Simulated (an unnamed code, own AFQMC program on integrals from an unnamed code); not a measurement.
# NO (doublet): AFQMC on the coupled-cluster ladder at distance N1–O2 = 1.242 Å, cc-pVDZ

How near does AFQMC come to the top of the ladder for NO (doublet)?

Computed with the unnamed code, Gaussian basis, and an in-house AFQMC program on its integrals; all values are calculated. Level: cc-pVDZ, frozen cores.

The runs, in order: PBE (unrestricted); r2SCAN (unrestricted); PBE0 (unrestricted); B3LYP (unrestricted); wB97M-V (unrestricted); B2PLYP (unrestricted); CCSD(T) on UHF; CCSDT(Q) on UHF; Phaseless AFQMC, CISD trial on UHF; Phaseless AFQMC, single-determinant trial on UHF; CCSD(T) on ROHF; CCSDT(Q) on ROHF; Phaseless AFQMC, CISD trial on ROHF; Free-projection AFQMC, CISD trial on ROHF.

7 further runs of the same task are left out: 1 for a known fault of the program, 6 that didn't finish.

**1. The geometry**

The geometry derives from a PBE0/def2-TZVP stationary point (not a proven minimum). One bond is set to the value named and the two fragments are kept rigid.

2 atoms, charge 0, spin multiplicity 2.

Atoms are counted from 1 here; the program's logs count them from 0.

Bond lengths: N1–O2 1.242 Å.

**2. PBE (unrestricted)**

in.yaml

```yaml
crystal:
  periodic: [false, false, false]
  atoms:
    - {symbol: N, position_ang: [0.000000, 0.000000, 0.000000]}
    - {symbol: O, position_ang: [0.000000, 0.000000, 1.242000]}
basis:
  gaussian: {orbitals: cc-pVDZ}
magnetization: {spin_polarized: true, initial_magnetization: 1}
hamiltonian: {xc: {name: PBE}}
output: {orbitals: {seedname: orbitals}}
```

The run is started by

```console
dft run in.yaml --threads 1 --pin off --events-out ev --progress --plain --max-ram 1382MiB
```

Output:

```text
Functional definition: PBE
  name "PBE"
  cite "Perdew, Burke & Ernzerhof, Phys. Rev. Lett. 77, 3865 (1996) doi:10.1103/PhysRevLett.77.3865"
  parent pbe
  parameter kappa = 0.804
  parameter beta = 0.06672455060314922
  exchange = pbe_x(kappa = kappa, mu = beta*pi^2/3)
  correlation = pbe_c(beta = beta)
333 factors; their error is unknown
mean field evaluation 1: about -3530.5210 eV, gradient 1.2e1 eV
mean field evaluation 2: about -3529.8203 eV, gradient 1.9e1 eV
mean field evaluation 4: about -3531.0211 eV, gradient 6.3e-1 eV
mean field evaluation 8: about -3531.0049 eV, gradient 7.5e-2 eV
mean field evaluation 16: about -3530.9281 eV, gradient 4.3e0 eV
mean field -3531.00496540 eV, -129.7620390772 hartree, gradient 1.2e-5 eV, S^2 0.751720; 3 other end points of the search recorded, 0 dependent functions left out
reference -3531.00497346 eV, -129.7620393737 hartree; 8, 7 occupied and 20, 21 virtual orbitals, 333 factors
Total energy: -3531.00497346 eV, -129.7620393737 hartree
```

Wall time 0.54 s (1 thread of Arm Neoverse V1, shared host).

From the report: ⟨S²⟩ of the determinant 0.752 (pure doublet: 0.75).

**3. r2SCAN (unrestricted)**

in.yaml, as its differences from that of step 2:

```diff
@@ -8,3 +8,2 @@
 magnetization: {spin_polarized: true, initial_magnetization: 1}
-hamiltonian: {xc: {name: PBE}}
-output: {orbitals: {seedname: orbitals}}
+hamiltonian: {xc: {name: r2SCAN}}
```

Same command.

Output:

```text
Functional definition: r2SCAN
  name "r2SCAN"
  cite "Furness, Kaplan, Ning, Perdew & Sun, J. Phys. Chem. Lett. 11, 8208 (2020) doi:10.1021/acs.jpclett.0c02405"
  cite "Furness, Kaplan, Ning, Perdew & Sun, J. Phys. Chem. Lett. 11, 9248 (2020) doi:10.1021/acs.jpclett.0c03077"
  parent r2scan
  parameter k0 = 0.174
  parameter k1 = 0.065
  parameter a1 = 4.9479
  exchange = r2scan_x(k0 = k0, k1 = k1, a1 = a1)
  correlation = r2scan_c
333 factors; their error is unknown
mean field evaluation 1: about -3532.3734 eV, gradient 1.0e1 eV
mean field evaluation 2: about -3531.4045 eV, gradient 2.0e1 eV
mean field evaluation 4: about -3532.7694 eV, gradient 5.5e-1 eV
mean field evaluation 8: about -3532.7573 eV, gradient 2.5e-2 eV
mean field evaluation 16: about -3532.6243 eV, gradient 5.2e0 eV
mean field -3532.75729733 eV, -129.8264360880 hartree, gradient 5.3e-5 eV, S^2 0.753245; 3 other end points of the search recorded, 0 dependent functions left out
reference -3532.75729949 eV, -129.8264361675 hartree; 8, 7 occupied and 20, 21 virtual orbitals, 333 factors
Total energy: -3532.75729949 eV, -129.8264361675 hartree
```

It took 1.4 s on 1 thread of Arm Neoverse V1, shared host.

From the report: ⟨S²⟩ of the determinant 0.753 (pure doublet: 0.75).

**4. PBE0 (unrestricted)**

in.yaml, as its differences from that of step 3:

```diff
@@ -8,2 +8,3 @@
 magnetization: {spin_polarized: true, initial_magnetization: 1}
-hamiltonian: {xc: {name: r2SCAN}}
+hamiltonian: {xc: {name: PBE0}}
+output: {orbitals: {seedname: orbitals}}
```

Launched as before.

Output:

```text
Functional definition: PBE0
  name "PBE0"
  cite "Adamo & Barone, J. Chem. Phys. 110, 6158 (1999) doi:10.1063/1.478522"
  cite "Perdew, Burke & Ernzerhof, Phys. Rev. Lett. 77, 3865 (1996) doi:10.1103/PhysRevLett.77.3865"
  parent pbe
  parameter a = 0.25
  parameter kappa = 0.804
  parameter beta = 0.06672455060314922
  exchange = (1 - a)*pbe_x(kappa = kappa, mu = beta*pi^2/3) + a*exact_x
  correlation = pbe_c(beta = beta)
267 factors; integrals over basis functions are off by at most 1.2e-3 eV
mean field evaluation 1: about -3530.2392 eV, gradient 1.1e1 eV
mean field evaluation 2: about -3529.1800 eV, gradient 2.1e1 eV
mean field evaluation 4: about -3530.6244 eV, gradient 4.3e-1 eV
mean field evaluation 8: about -3530.6283 eV, gradient 4.7e-2 eV
mean field evaluation 16: about -3530.6285 eV, gradient 5.8e-5 eV
mean field -3530.62845423 eV, -129.7482025472 hartree, gradient 5.8e-5 eV, S^2 0.753933; 0 other end points of the search recorded, 0 dependent functions left out
reference -3530.62846020 eV, -129.7482027663 hartree; 8, 7 occupied and 20, 21 virtual orbitals, 267 factors
Total energy: -3530.62846020 eV, -129.7482027663 hartree
```

Wall time 0.45 s (1 thread of Arm Neoverse V1, shared host).

From the report: ⟨S²⟩ of the determinant 0.754 (pure doublet: 0.75).

**5. B3LYP (unrestricted)**

in.yaml, as its differences from that of step 4:

```diff
@@ -8,3 +8,2 @@
 magnetization: {spin_polarized: true, initial_magnetization: 1}
-hamiltonian: {xc: {name: PBE0}}
-output: {orbitals: {seedname: orbitals}}
+hamiltonian: {xc: {name: B3LYP}}
```

The command is unchanged.

Output, shortened:

```text
Functional definition: B3LYP
  name "B3LYP"
  cite "Stephens, Devlin, Chabalowski & Frisch, J. Phys. Chem. 98, 11623 (1994) doi:10.1021/j100096a001"
  cite "Becke, Phys. Rev. A 38, 3098 (1988) doi:10.1103/PhysRevA.38.3098"
  cite "Lee, Yang & Parr, Phys. Rev. B 37, 785 (1988) doi:10.1103/PhysRevB.37.785"
  cite "Vosko, Wilk & Nusair, Can. J. Phys. 58, 1200 (1980) doi:10.1139/p80-159"
[...]
267 factors; integrals over basis functions are off by at most 1.2e-3 eV
[...]
mean field -3534.44145591 eV, -129.8883277743 hartree, gradient 4.2e-5 eV, S^2 0.753216; 0 other end points of the search recorded, 0 dependent functions left out
reference -3534.44153848 eV, -129.8883308086 hartree; 8, 7 occupied and 20, 21 virtual orbitals, 267 factors
Total energy: -3534.44153848 eV, -129.8883308086 hartree
```

Run time: 0.48 s. Hardware: 1 thread of Arm Neoverse V1, shared host.

From the report: ⟨S²⟩ of the determinant 0.753 (pure doublet: 0.75).

**6. wB97M-V (unrestricted)**

in.yaml, as its differences from that of step 5:

```diff
@@ -8,2 +8,3 @@
 magnetization: {spin_polarized: true, initial_magnetization: 1}
-hamiltonian: {xc: {name: B3LYP}}
+hamiltonian: {xc: {name: wB97M-V}}
+output: {orbitals: {seedname: orbitals}}
```

The command is unchanged.

Output, shortened:

```text
Functional definition: wB97M-V
  name "wB97M-V"
  cite "Mardirossian & Head-Gordon, J. Chem. Phys. 144, 214110 (2016) doi:10.1063/1.4952647"
  cite "Becke, J. Chem. Phys. 107, 8554 (1997) doi:10.1063/1.475007"
  cite "Vydrov & Van Voorhis, J. Chem. Phys. 133, 244103 (2010) doi:10.1063/1.3521275"
  # Of w^i u^j: cxij and so on, Table III.
[...]
  gx(w, u) = 1 - cx + cx01*u + cx10*w
  gss(w, u) = css00 + css04*u^4 + css10*w + css20*w^2 + css43*w^4*u^3
  gos(w, u) = cos00 + cos10*w + (cos20 + cos21*u)*w^2 + (cos60 + cos61*u)*w^6
[...]
      + integral(e_c_pw_mod_opposite_spin*gos(b97_w_opposite, b97_u_opposite)) + vv10(b, c)
267 factors; integrals over basis functions are off by at most 1.2e-3 eV
55 factors; integrals over basis functions are off by at most 2.0e-5 eV
[...]
mean field -3533.56062485 eV, -129.8559578300 hartree, gradient 3.2e-5 eV, S^2 0.753196; 0 other end points of the search recorded, 0 dependent functions left out
reference -3533.56063525 eV, -129.8559582121 hartree; 8, 7 occupied and 20, 21 virtual orbitals, 267 factors
Total energy: -3533.56063525 eV, -129.8559582121 hartree
```

Wall time 1.8 s (1 thread of Arm Neoverse V1, shared host).

From the report: ⟨S²⟩ of the determinant 0.753 (pure doublet: 0.75).

**7. B2PLYP (unrestricted)**

in.yaml, as its differences from that of step 6:

```diff
@@ -8,3 +8,3 @@
 magnetization: {spin_polarized: true, initial_magnetization: 1}
-hamiltonian: {xc: {name: wB97M-V}}
-output: {orbitals: {seedname: orbitals}}
+hamiltonian: {xc: {name: B2PLYP}}
+correlation: {electrons: outside_noble_gas}
```

The command is unchanged.

Output, shortened:

```text
Functional definition: B2PLYP
  name "B2PLYP"
  cite "Grimme, J. Chem. Phys. 124, 034108 (2006) doi:10.1063/1.2148954"
  cite "Becke, Phys. Rev. A 38, 3098 (1988) doi:10.1103/PhysRevA.38.3098"
  cite "Lee, Yang & Parr, Phys. Rev. B 37, 785 (1988) doi:10.1103/PhysRevB.37.785"
[...]
267 factors; integrals over basis functions are off by at most 1.2e-3 eV
[...]
mean field -3528.48974650 eV, -129.6696064874 hartree, gradient 4.2e-6 eV, S^2 0.763914; 2 other end points of the search recorded, 0 dependent functions left out
2 core orbitals not correlated: weight in the atoms' cores, before any rotation towards them, 1.000 or more for the frozen orbitals, at most 0.000 for the correlated occupied ones
reference -3528.48979841 eV, -129.6696083952 hartree; 6, 5 occupied and 20, 21 virtual orbitals, 267 factors
second order -11.89906435 eV of doubles, -0.00000000 eV of singles
Total energy: -3531.70254578 eV, -129.7876746835 hartree
```

It took 0.72 s on 1 thread of Arm Neoverse V1, shared host.

From the report: ⟨S²⟩ of the determinant 0.764 (pure doublet: 0.75).

**8. CCSD(T) on UHF**

in.yaml, as its differences from that of step 7:

```diff
@@ -8,3 +8,2 @@
 magnetization: {spin_polarized: true, initial_magnetization: 1}
-hamiltonian: {xc: {name: B2PLYP}}
-correlation: {electrons: outside_noble_gas}
+correlation: {method: ccsd_t, electrons: outside_noble_gas, hamiltonian_folder: ham}
```

The command is unchanged.

Output, shortened:

```text
Functional definition: HF
  name "HF"
  cite "Fock, Z. Phys. 61, 126 (1930) doi:10.1007/BF01340294"
  parent pbe
[...]
267 factors; integrals over basis functions are off by at most 1.2e-3 eV
[...]
mean field -3516.89516698 eV, -129.2435135494 hartree, gradient 3.3e-6 eV, S^2 1.183313; 6 other end points of the search recorded, 0 dependent functions left out
determinant -3516.89516698 eV, -129.2435135494 hartree, with singles and doubles -3525.91579591 eV, -129.5750155481 hartree
determinant -3516.61506094 eV, -129.2332198424 hartree, with singles and doubles -3525.89484698 eV, -129.5742456891 hartree
determinant -3516.89516698 eV, -129.2435135494 hartree, with singles and doubles -3525.93373498 eV, -129.5756747968 hartree
determinant -3516.61506094 eV, -129.2332198424 hartree, with singles and doubles -3525.90894574 eV, -129.5747638090 hartree
2 core orbitals not correlated: weight in the atoms' cores, before any rotation towards them, 1.000 or more for the frozen orbitals, at most 0.000 for the correlated occupied ones
reference -3516.61506095 eV, -129.2332198424 hartree; 6, 5 occupied and 20, 21 virtual orbitals, 267 factors
second order -8.52077965 eV of doubles, -0.00000000 eV of singles
cycle   1  -9.29388800 eV  change   -3.2e-6 eV  update   1.7e-6
perturbative correction -0.37103578 eV, -0.0136353136 hartree
Total energy: -3526.27998473 eV, -129.5883992404 hartree
```

Run time: 1.2 s. Hardware: 1 thread of Arm Neoverse V1, shared host.

From the report: ⟨S²⟩ of the determinant 0.993 (pure doublet: 0.75); correlation -9.6649 eV; T1 0.068; largest double amplitude 0.16.

This run also writes the integrals to the folder ham.

**9. CCSDT(Q) on UHF**

in.yaml, as its differences from that of step 8:

```diff
@@ -8,2 +8,2 @@
 magnetization: {spin_polarized: true, initial_magnetization: 1}
-correlation: {method: ccsd_t, electrons: outside_noble_gas, hamiltonian_folder: ham}
+correlation: {method: ccsdt_q, electrons: outside_noble_gas}
```

Same command.

Output, shortened:

```text
Functional definition: HF
  name "HF"
  cite "Fock, Z. Phys. 61, 126 (1930) doi:10.1007/BF01340294"
  parent pbe
[...]
460 factors; integrals over basis functions are off by at most 2.5e-7 eV
[...]
mean field -3516.89520777 eV, -129.2435150483 hartree, gradient 3.3e-6 eV, S^2 1.183314; 6 other end points of the search recorded, 0 dependent functions left out
determinant -3516.89520777 eV, -129.2435150483 hartree, with singles and doubles -3525.91583567 eV, -129.5750170093 hartree
determinant -3516.61510820 eV, -129.2332215791 hartree, with singles and doubles -3525.89488656 eV, -129.5742471437 hartree
determinant -3516.89520777 eV, -129.2435150483 hartree, with singles and doubles -3525.93377575 eV, -129.5756762951 hartree
determinant -3516.61510820 eV, -129.2332215791 hartree, with singles and doubles -3525.90898472 eV, -129.5747652417 hartree
2 core orbitals not correlated: weight in the atoms' cores, before any rotation towards them, 1.000 or more for the frozen orbitals, at most 0.000 for the correlated occupied ones
reference -3516.61510820 eV, -129.2332215791 hartree; 6, 5 occupied and 20, 21 virtual orbitals, 460 factors
second order -8.52077812 eV of doubles, -0.00000000 eV of singles
cycle   1  -8.38697549 eV  change    1.3e-1 eV  update   1.3e-1
[...]
cycle  19  -9.70826485 eV  change    4.6e-7 eV  update   9.9e-7
perturbative correction -0.06152769 eV, -0.0022611008 hartree
Total energy: -3526.38490075 eV, -129.5922548329 hartree
```

Run time: 8 s. Hardware: 1 thread of Arm Neoverse V1, shared host.

From the report: ⟨S²⟩ of the determinant 0.993 (pure doublet: 0.75); correlation -9.7698 eV; T1 0.071; largest double amplitude 0.18.

**10. Phaseless AFQMC, CISD trial on UHF**

It reads the integrals that the CCSD(T) run on this determinant wrote.

The run is started by

```console
afqmc ham --method phaseless --trial cisd --walkers 60 --populations 1 --least-time 40 --time-step 0.005 --steps-per-block 50 --equilibration-blocks 28 --max-blocks 300 --target-error 0.0004 --factor-cut 1e-05 --start spin_pure --seed 1050 --release-times 0.24,0.51,0.99,1.62,2.4 --release-step 0.03 --release-every 4 --taylor-order 6
```

Output:

```text
orbitals 26  electrons 6 5  factors 185 of 267
reference energy -129.23321984 Eh
CCSD correlation -0.34154401 Eh in 15 cycles, weight of the determinant in the CISD state 0.7990
energy of the start -129.552054 Eh
 block  time / (1/Eh)  mean weight  energy / Eh
     1     0.250  1.0018  -129.565980
     2     0.500  1.0017  -129.572121
     3     0.750  1.0036  -129.578538
     4     1.000  0.9951  -129.581668
     5     1.250  0.9998  -129.588790
     6     1.500  1.0002  -129.592596
     7     1.750  1.0059  -129.594265
     8     2.000  1.0008  -129.591085
     9     2.250  0.9964  -129.583167
    10     2.500  1.0016  -129.574554
    17     4.250  0.9969  -129.620071
    25     6.250  0.9993  -129.578779
    33     8.250  1.0003  -129.588635
    41    10.250  0.9983  -129.602503
    49    12.250  0.9988  -129.601377
    57    14.250  1.0038  -129.583048
    65    16.250  1.0001  -129.602999
    73    18.250  1.0019  -129.588605
    81    20.250  0.9994  -129.590571
    89    22.250  1.0010  -129.590438
    97    24.250  0.9977  -129.583796
   105    26.250  1.0008  -129.579932
   113    28.250  0.9979  -129.591151
   121    30.250  0.9994  -129.624551
   129    32.250  0.9988  -129.574967
   137    34.250  0.9958  -129.597996
   145    36.250  1.0014  -129.599559
   153    38.250  1.0000  -129.603113
   161    40.250  1.0013  -129.581762
   169    42.250  0.9974  -129.586057
   177    44.250  0.9968  -129.582190
   185    46.250  1.0014  -129.580878
   193    48.250  1.0010  -129.596009
   201    50.250  1.0003  -129.589949
   209    52.250  1.0013  -129.601627
   217    54.250  1.0031  -129.622414
   225    56.250  0.9992  -129.588465
   233    58.250  0.9980  -129.575447
   241    60.250  1.0018  -129.568839
   249    62.250  0.9988  -129.580611
   257    64.250  0.9985  -129.579053
   265    66.250  0.9977  -129.579844
   273    68.250  0.9973  -129.586951
   281    70.250  0.9977  -129.588896
   289    72.250  1.0020  -129.585516
   297    74.250  1.0001  -129.590496
   305    76.250  1.0005  -129.597346
   313    78.250  0.9983  -129.596824
   321    80.250  1.0017  -129.581083
blocks merged  error / Eh  count
     1  0.000743  300
     2  0.000866  150
     4  0.000964  75
     8  0.001108  37
    16  0.001173  18
    32  0.001393  9
released: time / (1/Eh)  energy / Eh  error  mean overlap
  0.24  -129.591880  0.001149  0.9927
  0.51  -129.591015  0.001017  0.9986
  0.99  -129.591548  0.001152  1.0007
  1.62  -129.593228  0.001262  0.9718
  2.40  -129.590797  0.001529  0.9926
energy -129.591145 +/- 0.001173 Eh
```

Energy -3526.3547 ± 0.0319 eV. Caveats: constraint bias not in the error; error above the target.

**11. Phaseless AFQMC, single-determinant trial on UHF**

It reads the integrals that the CCSD(T) run on this determinant wrote.

The run is started by

```console
afqmc ham --method phaseless --trial hf --walkers 120 --populations 1 --least-time 40 --time-step 0.005 --steps-per-block 20 --equilibration-blocks 112 --max-blocks 600 --target-error 0.0012000000000000001 --factor-cut 1e-05 --start spin_pure --seed 4292 --taylor-order 6
```

Output:

```text
orbitals 26  electrons 6 5  factors 185 of 267
reference energy -129.23321984 Eh
CCSD correlation -0.34154401 Eh in 15 cycles, weight of the determinant in the CISD state 0.7990
energy of the start -129.243619 Eh
 block  time / (1/Eh)  mean weight  energy / Eh
     1     0.100  1.0035  -129.348913
     2     0.200  1.0042  -129.404519
     3     0.300  1.0029  -129.462235
     4     0.400  1.0027  -129.481000
     5     0.500  1.0012  -129.520359
     6     0.600  1.0008  -129.503509
     7     0.700  0.9999  -129.526985
     8     0.800  0.9982  -129.531070
     9     0.900  0.9996  -129.537962
    10     1.000  0.9974  -129.533275
    18     1.800  1.0004  -129.559497
    35     3.500  1.0003  -129.582275
    52     5.200  0.9995  -129.590995
    69     6.900  1.0007  -129.552371
    86     8.600  1.0024  -129.628792
   103    10.300  0.9988  -129.596807
   120    12.000  1.0015  -129.603897
   137    13.700  1.0009  -129.555479
   154    15.400  0.9967  -129.511579
   171    17.100  1.0014  -129.555961
   188    18.800  1.0026  -129.597855
   205    20.500  1.0023  -129.555781
   222    22.200  1.0009  -129.631420
   239    23.900  0.9983  -129.621436
   256    25.600  0.9996  -129.548517
   273    27.300  0.9998  -129.591520
   290    29.000  1.0022  -129.646283
   307    30.700  0.9974  -129.558507
   324    32.400  1.0004  -129.601921
   341    34.100  1.0011  -129.533481
   358    35.800  1.0000  -129.560906
   375    37.500  0.9982  -129.576642
   392    39.200  0.9983  -129.571399
   409    40.900  1.0010  -129.565887
   426    42.600  0.9994  -129.568047
   443    44.300  1.0023  -129.549358
   460    46.000  1.0014  -129.631050
   477    47.700  0.9932  -129.617243
   494    49.400  1.0003  -129.559403
   511    51.100  0.9967  -129.620480
   528    52.800  0.9971  -129.559207
   545    54.500  0.9967  -129.613751
   562    56.200  1.0003  -129.519713
   579    57.900  0.9973  -129.561064
   596    59.600  1.0032  -129.613626
   613    61.300  1.0007  -129.594736
   630    63.000  0.9989  -129.568977
   647    64.700  1.0011  -129.584882
   664    66.400  0.9984  -129.530737
   681    68.100  1.0047  -129.627176
   698    69.800  0.9984  -129.531837
blocks merged  error / Eh  count
     1  0.001433  600
     2  0.001851  300
     4  0.002349  150
     8  0.002635  75
    16  0.002944  37
    32  0.003055  18
    64  0.003303  9
energy -129.584699 +/- 0.003055 Eh
```

Energy -3526.1793 ± 0.0831 eV. Caveats: constraint bias not in the error; error above the target.

**12. CCSD(T) on ROHF**

in.yaml

```yaml
crystal:
  periodic: [false, false, false]
  atoms:
    - {symbol: N, position_ang: [0.000000, 0.000000, 0.000000]}
    - {symbol: O, position_ang: [0.000000, 0.000000, 1.242000]}
basis:
  gaussian: {orbitals: cc-pVDZ}
magnetization: {spin_polarized: false, initial_magnetization: 1}
correlation: {method: ccsd_t, electrons: outside_noble_gas, hamiltonian_folder: ham}
```

The run is started by

```console
dft run in.yaml --threads 1 --pin off --events-out ev --progress --plain --max-ram 1382MiB
```

Output, shortened:

```text
Functional definition: HF
  name "HF"
  cite "Fock, Z. Phys. 61, 126 (1930) doi:10.1007/BF01340294"
  parent pbe
[...]
267 factors; integrals over basis functions are off by at most 1.2e-3 eV
[...]
mean field -3516.42153458 eV, -129.2261078799 hartree, gradient 5.5e-6 eV, S^2 0.750000; 2 other end points of the search recorded, 0 dependent functions left out
[...]
2 core orbitals not correlated: weight in the atoms' cores, before any rotation towards them, 1.000 or more for the frozen orbitals, at most 0.000 for the correlated occupied ones
reference -3516.42153458 eV, -129.2261078799 hartree; 6, 5 occupied and 20, 21 virtual orbitals, 267 factors
second order -9.38446783 eV of doubles, -0.11402947 eV of singles
cycle   1  -8.88799666 eV  change    6.1e-1 eV  update   1.3e-1
[...]
cycle  11  -9.48955056 eV  change   -8.6e-6 eV  update   1.3e-5
perturbative correction -0.39836209 eV, -0.0146395369 hartree
Total energy: -3526.30944724 eV, -129.5894819675 hartree
```

Wall time 0.63 s (1 thread of Arm Neoverse V1, shared host).

From the report: correlation -9.8879 eV; T1 0.032; largest double amplitude 0.14.

This run also writes the integrals to the folder ham.

[end of part 1 of 2]
